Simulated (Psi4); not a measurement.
# C3H4O (cyclopropanone): TPSS/6-311+G(d,p)

Aim: the energy change on altering one bond length of C3H4O (cyclopropanone) at TPSS/6-311+G**, from 2 runs. 

The calculation is run with Psi4 1.11.

5 further runs of the same task are left out: 4 that didn't finish, 1 set aside as unsound or not needed.

**The experiment to reproduce.**

From NIST CCCBDB, for the gas: dipole moment 2.67 D.

The results are compared with them further down.

**1. The molecule**

The species is C3H4O (8 atoms), meant as a singlet with charge 0. As SMILES, `O=C1CC1`. Geometry: relaxed at PBE0-D4/def2-TZVP.

Bond lengths: O1–C2 1.191 Å, C2–C3 1.461 Å, C2–C4 1.461 Å, C3–C4 1.559 Å, C3–H5 1.085 Å, C3–H6 1.085 Å, C4–H7 1.085 Å, C4–H8 1.085 Å. Some angles: O1–C2–C3 147.8°, O1–C2–C4 147.8°, C3–C2–C4 64.5°, C2–C3–C4 57.8°, C2–C4–C3 57.8°, C2–C3–H5 118.8°, C2–C3–H6 118.8°, C4–C3–H5 117.6°, C4–C3–H6 117.6°, C2–C4–H7 118.8°.

**2. Energy and gradient at TPSS/6-311+G(d,p)**

File c3h4o.json:

```json
{
  "schema_name": "qcschema_input",
  "schema_version": 1,
  "molecule": {
    "schema_name": "qcschema_molecule",
    "schema_version": 2,
    "symbols": ["O", "C", "C", "C", "H", "H", "H", "H"],
    "geometry": [-3.52690925, 0.96132258, 1.63342257, -1.54494559, 0.42108767, 0.7155448, 1.00350126, 1.22529842, 0.01991771, 0.02118383, -1.50459994, -0.49450353, 1.23971703, 2.47000433, -1.59241551, 2.39989549, 1.46937545, 1.50155748, -0.37643344, -2.02094871, -2.43871046, 0.78395288, -3.02153979, 0.65518694],
    "molecular_charge": 0,
    "molecular_multiplicity": 1,
    "fix_symmetry": "c1",
    "fix_com": true,
    "fix_orientation": true
  },
  "driver": "gradient",
  "model": {
    "method": "tpss",
    "basis": "6-311+G**"
  },
  "keywords": {
    "reference": "rks",
    "puream": true,
    "e_convergence": 1e-09,
    "d_convergence": 1e-08,
    "scf_type": "pk",
    "dft_radial_points": 99,
    "dft_spherical_points": 590
  }
}
```

Started as:

```console
$ psi4 --qcschema c3h4o.json -n 1 --memory 1600MB
```

stdout:

```text
[...]
  Running in c1 symmetry.
[...]
  Nuclear repulsion =  109.322715398731546
[...]
  Multiplicity = 1
[...]
  Nalpha       = 15
  Nbeta        = 15
[...]
    Number of basis functions: 112
[...]
   @RKS iter   1:  -191.53570327897731   -6.04112e-03   8.40967e-03 DIIS/ADIIS
[...]
   @RKS iter  11:  -191.97053726098878   -7.36122e-12   5.78875e-09 DIIS
[...]
    Orbital Energies [Eh]
    ---------------------
    Doubly Occupied:
       1A    -18.894125     2A    -10.084060     3A    -10.009634
       4A    -10.009546     5A     -0.997974     6A     -0.816142
       7A     -0.588481     8A     -0.513751     9A     -0.469047
      10A     -0.427428    11A     -0.381667    12A     -0.361460
      13A     -0.346688    14A     -0.301624    15A     -0.205692
[...]
  @RKS Final Energy:  -191.97053726098878
   => Energetics <=
    Nuclear Repulsion Energy =            109.3227153987315461
    One-Electron Energy =                -475.6609036903389551
    Two-Electron Energy =                 200.7788340037267005
    DFT Exchange-Correlation Energy =     -26.4111829731080583
    Empirical Dispersion Energy =           0.0000000000000000
    VV10 Nonlocal Energy =                  0.0000000000000000
    Total Energy =                       -191.9705372609887775
[...]
 Multipole Moments:
 ------------------------------------------------------------------------------------
     Multipole            Electronic (a.u.)      Nuclear  (a.u.)        Total (a.u.)
 ------------------------------------------------------------------------------------
 L = 1.  Multiply by 2.5417464519 to convert [e a0] to [Debye]
 Dipole X            :         28.2947865          -27.2897050            1.0050814
 Dipole Y            :         -7.7121461            7.4381888           -0.2739572
 Dipole Z            :        -13.1042336           12.6387529           -0.4654807
 Magnitude           :                                                    1.1410143
[...]
  -Total Gradient:
     Atom            X                  Y                   Z
    ------   -----------------  -----------------  -----------------
       1        0.024376501010    -0.006643527624    -0.011289607216
       2       -0.011880787622     0.003237368202     0.005502466352
       3       -0.007078928879    -0.006587228643     0.000518899628
       4       -0.001493649951     0.008921453009     0.003442483599
       5       -0.000903240870    -0.001771031515     0.001822448358
       6       -0.002140940440    -0.000703904870    -0.001477766584
       7        0.000179351090     0.001240822499     0.002394159319
       8       -0.001058792698     0.002306182104    -0.000912857494
[...]
```

The result, in JSON:

```text
{
 "driver": "gradient",
 "model": {
  "method": "tpss",
  "basis": "6-311+G**"
 },
 "success": true,
 "return_result": [0.024376501009856666, -0.0066435276241158525, -0.011289607215783426, -0.011880787621979028, 0.0032373682019035954, 0.005502466352290986, -0.007078928879489438, -0.006587228643226417, 0.0005188996277772917, -0.0014936499508960248, 0.008921453009030106, 0.0034424835985624354, -0.0009032408701070034, -0.0017710315147382583, 0.0018224483578300477, -0.002140940439656819, -0.0007039048696498434, -0.001477766584322776, 0.00017935108966161267, 0.0012408224988511157, 0.0023941593192751964, -0.0010587926982684043, 0.002306182104263088, -0.0009128574939423761],
 "properties": {
  "calcinfo_nbasis": 112,
  "calcinfo_nmo": 112,
  "calcinfo_nalpha": 15,
  "calcinfo_nbeta": 15,
  "calcinfo_natom": 8,
  "nuclear_repulsion_energy": 109.32271539873155,
  "return_energy": -191.97053726098878,
  "return_gradient": [0.024376501009856666, -0.0066435276241158525, -0.011289607215783426, -0.011880787621979028, 0.0032373682019035954, 0.005502466352290986, -0.007078928879489438, -0.006587228643226417, 0.0005188996277772917, -0.0014936499508960248, 0.008921453009030106, 0.0034424835985624354, -0.0009032408701070034, -0.0017710315147382583, 0.0018224483578300477, -0.002140940439656819, -0.0007039048696498434, -0.001477766584322776, 0.00017935108966161267, 0.0012408224988511157, 0.0023941593192751964, -0.0010587926982684043, 0.002306182104263088, -0.0009128574939423761],
  "scf_one_electron_energy": -475.66090369033896,
  "scf_two_electron_energy": 200.7788340037267,
  "scf_xc_energy": -26.41118297310806,
  "scf_dipole_moment": [1.0050814454146995, -0.27395724216796413, -0.4654807303670587],
  "scf_total_energy": -191.97053726098878,
  "scf_total_gradient": [0.024376501009856666, -0.0066435276241158525, -0.011289607215783426, -0.011880787621979028, 0.0032373682019035954, 0.005502466352290986, -0.007078928879489438, -0.006587228643226417, 0.0005188996277772917, -0.0014936499508960248, 0.008921453009030106, 0.0034424835985624354, -0.0009032408701070034, -0.0017710315147382583, 0.0018224483578300477, -0.002140940439656819, -0.0007039048696498434, -0.001477766584322776, 0.00017935108966161267, 0.0012408224988511157, 0.0023941593192751964, -0.0010587926982684043, 0.002306182104263088, -0.0009128574939423761],
  "scf_iterations": 11
 }
}
```

It took 73 s on 1 thread of AMD EPYC 7R43 (Zen 3), shared host; peak memory 0.66 GiB.

**3. The distorted shape at the same level**

File job.in:

```
memory 1.6 GB

molecule {
  0 1
  O     -5.90520517     1.60958745     2.73484755
  C     -1.54494559     0.42108767     0.71554480
  C      1.00350126     1.22529842     0.01991771
  C      0.02118383    -1.50459994    -0.49450353
  H      1.23971703     2.47000433    -1.59241551
  H      2.39989549     1.46937545     1.50155748
  H     -0.37643344    -2.02094871    -2.43871046
  H      0.78395288    -3.02153979     0.65518694
  units au
  symmetry c1
}

set {
  basis                6-311+G**
  puream               true
  e_convergence        1e-09
  d_convergence        1e-08
  scf_type             pk
  dft_radial_points    99
  dft_spherical_points 590
}

energy_value, wavefunction = gradient("tpss", return_wfn=True)
oeprop(wavefunction, "LOWDIN_CHARGES", "DIPOLE", "QUADRUPOLE")
print_variables()
```

Started as:

```console
$ psi4 -n 1 job.in job.out
```

job.out (excerpt; [...] marks lines left out):

```text
[...]
  Running in c1 symmetry.
[...]
  Nuclear repulsion =   89.102687597203172
[...]
  Multiplicity = 1
[...]
  Nalpha       = 15
  Nbeta        = 15
[...]
    Number of basis functions: 112
[...]
   @RKS iter   1:  -191.18767998650173   -3.14649e-01   8.28906e-03 ADIIS/DIIS
[...]
   @RKS iter  20:  -191.66122013323806   -4.00746e-12   4.81546e-09 DIIS
[...]
    Orbital Energies [Eh]
    ---------------------
    Doubly Occupied:
       1A    -18.894099     2A    -10.119325     3A    -10.062909
       4A    -10.062820     5A     -0.872380     6A     -0.769784
       7A     -0.628992     8A     -0.563480     9A     -0.503281
      10A     -0.406224    11A     -0.403737    12A     -0.347598
      13A     -0.262706    14A     -0.207486    15A     -0.198365
[...]
  @RKS Final Energy:  -191.66122013323806
   => Energetics <=
    Nuclear Repulsion Energy =             89.1026875972031718
    One-Electron Energy =                -435.0341654046520716
    Two-Electron Energy =                 180.3390336989536991
    DFT Exchange-Correlation Energy =     -26.0687760247428351
    Empirical Dispersion Energy =           0.0000000000000000
    VV10 Nonlocal Energy =                  0.0000000000000000
    Total Energy =                       -191.6612201332380607
[...]
  -Total Gradient:
     Atom            X                  Y                   Z
    ------   -----------------  -----------------  -----------------
       1       -0.044078782702     0.012014809833     0.020413634286
       2        0.035078757923    -0.009561777768    -0.016245777312
       3        0.004611720108     0.001899939236    -0.001119817747
       4        0.002545319850    -0.003853306772    -0.002202709610
       5        0.000332348882    -0.004093812173     0.001845542255
       6       -0.001651090897    -0.002383747838    -0.003442889571
       7        0.002572680461     0.002135003061     0.003023768185
       8        0.000588642884     0.003843002368    -0.002271564343
[...]
 Multipole Moments:
 ------------------------------------------------------------------------------------
     Multipole            Electronic (a.u.)      Nuclear  (a.u.)        Total (a.u.)
[...]
```

Wall time 1.7 min (1 thread of AMD EPYC 7R43 (Zen 3), shared host); peak memory 0.65 GiB.

**4. Results**

Level: TPSS/6-311+G**.

| quantity | value |
| --- | --- |
| first shape: total energy | -191.97054 Eh |
| first shape: dipole moment | 2.90 D |
| first shape: HOMO energy | -5.60 eV |
| first shape: LUMO energy | -1.98 eV |
| first shape: HOMO–LUMO gap | 3.62 eV |
| first shape: largest force on an atom | 1.423 eV/Å |
| distorted shape: total energy | -191.66122 Eh |
| distorted shape: dipole moment | 7.22 D |
| distorted shape: HOMO energy | -5.40 eV |
| distorted shape: LUMO energy | -5.36 eV |
| distorted shape: HOMO–LUMO gap | 0.04 eV |
| distorted shape: largest force on an atom | 2.573 eV/Å |
| energy change with the O1–C2 bond stretched from 1.191 to 2.619 Å | 8.417 eV |

What this shows: One bond (distorted shape) is far stretched, which a spin-restricted single reference describes badly; a broken-symmetry solution may lie lower. With the O1–C2 bond stretched from 1.191 to 2.619 Å the energy rises by 8.42 eV (194 kcal/mol). The first shape isn't relaxed at this level, so the change isn't measured from a minimum. A restricted reference can't describe the breaking bond well at this length. The largest force (first shape) is 1.42 eV/Å: the shape isn't a stationary point for this species at this level. The measured dipole moment is 2.67 D (NIST CCCBDB); the computed value is 0.23 D (9 %) too high.
